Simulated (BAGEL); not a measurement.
**B3LYP/def2-TZVPPD (density fitting with cc-pvqz-jkfit) run of NH3 (ammonia)**

What is the energy change on altering one bond length of NH3 (ammonia) at B3LYP/def2-TZVPPD (density fitting with cc-pvqz-jkfit)? 

Program for the calculation: BAGEL 1.2.2.

4 further runs of the same task are left out: 4 set aside as unsound or not needed.

**What was measured.**

NIST CCCBDB quotes, for the gas: dipole moment 1.47 D.

The results are compared with them further down.

### 1 Starting point

The species is NH3 (4 atoms), meant as a singlet with charge 0. As SMILES, `N`. The shape is that of a PBE0-D4/def2-TZVP optimisation.

Bond lengths: N1–H2 1.013 Å, N1–H3 1.013 Å, N1–H4 1.013 Å. Angles: H2–N1–H3 107.1°, H2–N1–H4 107.1°, H3–N1–H4 107.1°.

### 2 The energy at B3LYP/def2-TZVPPD (density fitting with cc-pvqz-jkfit)

Input file input.json:

```json
{ "bagel" : [

{
  "title" : "molecule",
  "basis" : "def2-tzvppd.json",
  "df_basis" : "cc-pvqz-jkfit",
  "angstrom" : true,
  "geometry" : [
    { "atom" : "N", "xyz" : [   -0.069910,    0.249470,    0.110930 ] },
    { "atom" : "H", "xyz" : [    0.490470,   -0.301820,    0.749180 ] },
    { "atom" : "H", "xyz" : [   -0.887480,   -0.301940,   -0.118910 ] },
    { "atom" : "H", "xyz" : [    0.466920,    0.354280,   -0.741200 ] }
  ]
},
{ "title" : "ks", "xc_func" : "b3lyp" },
{ "title" : "print", "file" : "orbitals.molden", "orbitals" : true }

]}
```

The basis set def2-TZVPPD is read from a file made from the Basis Set Exchange's data (not shown).

Started as:

```console
$ BAGEL_NUM_THREADS=1 BAGEL input.json > input.out
```

The program printed:

```text
* using 1 threads per process

  ===============================================================
  ===============================================================

  *** Geometry ***

  { "atom" : "N", "xyz" : [     -0.132111,      0.471430,      0.209627 ] },
  { "atom" : "H", "xyz" : [      0.926854,     -0.570357,      1.415745 ] },
  { "atom" : "H", "xyz" : [     -1.677094,     -0.570584,     -0.224707 ] },
  { "atom" : "H", "xyz" : [      0.882351,      0.669492,     -1.400665 ] },

  Number of auxiliary basis functions:      259

  Since a DF basis is specified, we compute 2- and 3-index integrals:
    o Being stored without compression. Storage requirement is 0.016 GB

  Number of basis functions:       88
  Number of electrons      :       10

    * METHOD: MOLECULE                             0.07

  *** Kohn-Sham DFT ***

    * Removing 4956 points whose weight is below 1.00e-10
    * Grid points: 54668

  === Nuclear Repulsion ===
    11.9495390114

       - DIIS with orbital gradients will be used.

  === KS iteration (b3lyp / def2-tzvppd.json) ===
      0        -44.08027629          0.18098916           0.11
      1        -48.41960422          0.16476025           0.11
      2        -50.91047656          0.15739617           0.11
      3        -56.53077297          0.01811876           0.11
      4        -56.57128169          0.01235429           0.11
      5        -56.58572806          0.00622107           0.11
      6        -56.58955354          0.00249394           0.11
      7        -56.59028180          0.00035169           0.11
      8        -56.59029577          0.00001612           0.11
      9        -56.59029580          0.00000141           0.11
     10        -56.59029580          0.00000012           0.11
     11        -56.59029580          0.00000003           0.11
     12        -56.59029580          0.00000001           0.11
    * SCF iteration converged.

    * Permanent dipole moment:
           (   -0.146468,     0.522688,     0.232416) a.u.

    * METHOD: KS                                   1.64

    * METHOD: PRINT                                0.02

  ===============================================================
```

Wall time 1.9 s (1 thread of Arm Neoverse V1, shared host); peak memory 0.24 GiB.

### 3 The distorted shape, same level

Input file job.json:

```json
{ "bagel" : [

{
  "title" : "molecule",
  "basis" : "def2-tzvppd.json",
  "df_basis" : "cc-pvqz-jkfit",
  "angstrom" : true,
  "geometry" : [
    { "atom" : "N", "xyz" : [   -0.338349,    0.197060,    0.537033 ] },
    { "atom" : "H", "xyz" : [    0.222031,   -0.354230,    1.175283 ] },
    { "atom" : "H", "xyz" : [   -1.155919,   -0.354350,    0.307193 ] },
    { "atom" : "H", "xyz" : [    0.466920,    0.354280,   -0.741200 ] }
  ]
},
{ "title" : "ks", "xc_func" : "b3lyp" },
{ "title" : "print", "file" : "orbitals.molden", "orbitals" : true }

]}
```

The basis set def2-TZVPPD is read from a file made from the Basis Set Exchange's data (not shown).

Started as:

```console
$ BAGEL_NUM_THREADS=1 BAGEL job.json > job.out
```

The program printed:

```text
* using 1 threads per process

  ===============================================================
  ===============================================================

  *** Geometry ***

  { "atom" : "N", "xyz" : [     -0.639387,      0.372389,      1.014845 ] },
  { "atom" : "H", "xyz" : [      0.419578,     -0.669398,      2.220963 ] },
  { "atom" : "H", "xyz" : [     -2.184370,     -0.669624,      0.580511 ] },
  { "atom" : "H", "xyz" : [      0.882351,      0.669492,     -1.400665 ] },

  Number of auxiliary basis functions:      259

  Since a DF basis is specified, we compute 2- and 3-index integrals:
    o Being stored without compression. Storage requirement is 0.016 GB

  Number of basis functions:       88
  Number of electrons      :       10

    * METHOD: MOLECULE                             0.07

  *** Kohn-Sham DFT ***

    * Removing 4296 points whose weight is below 1.00e-10
    * Grid points: 55328

  === Nuclear Repulsion ===
    10.5944755536

       - DIIS with orbital gradients will be used.

  === KS iteration (b3lyp / def2-tzvppd.json) ===
      0        -43.81316270          0.16626128           0.11
      1        -47.85455795          0.14047262           0.11
      2        -50.19999158          0.14750327           0.11
      3        -56.23595321          0.03557393           0.11
      4        -56.41649383          0.02506459           0.11
      5        -56.43194297          0.02294873           0.11
      6        -56.46137555          0.01803957           0.11
      7        -56.50225837          0.00607745           0.11
      8        -56.50725827          0.00034367           0.11
      9        -56.50727650          0.00005836           0.11
     10        -56.50727693          0.00001235           0.11
     11        -56.50727696          0.00000261           0.11
     12        -56.50727696          0.00000042           0.11
     13        -56.50727696          0.00000010           0.11
     14        -56.50727696          0.00000003           0.11
     15        -56.50727696          0.00000000           0.11
    * SCF iteration converged.

    * Permanent dipole moment:
           (   -0.114156,     0.504314,     0.181127) a.u.

    * METHOD: KS                                   2.05

    * METHOD: PRINT                                0.02

  ===============================================================
```

It took 2.2 s on 1 thread of Arm Neoverse V1, shared host; peak memory 0.24 GiB.

### 4 Summary of results

At B3LYP/def2-TZVPPD (density fitting with cc-pvqz-jkfit):

| quantity | value |
| --- | --- |
| first shape: total energy | -56.59030 Eh |
| first shape: dipole moment | 1.50 D |
| first shape: HOMO energy | -7.45 eV |
| first shape: LUMO energy | -0.01 eV |
| first shape: HOMO–LUMO gap | 7.45 eV |
| distorted shape: total energy | -56.50728 Eh |
| distorted shape: dipole moment | 1.39 D |
| distorted shape: HOMO energy | -7.47 eV |
| distorted shape: LUMO energy | -1.55 eV |
| distorted shape: HOMO–LUMO gap | 5.92 eV |
| energy change with the N1–H4 bond stretched from 1.013 to 1.519 Å | 2.259 eV |

With the N1–H4 bond stretched from 1.013 to 1.519 Å the energy rises by 2.26 eV (218 kJ/mol). The first shape isn't relaxed at this level, so the change isn't measured from a minimum. The measured dipole moment is 1.47 D (NIST CCCBDB); the computed value is 0.03 D (2.1 %) too high.
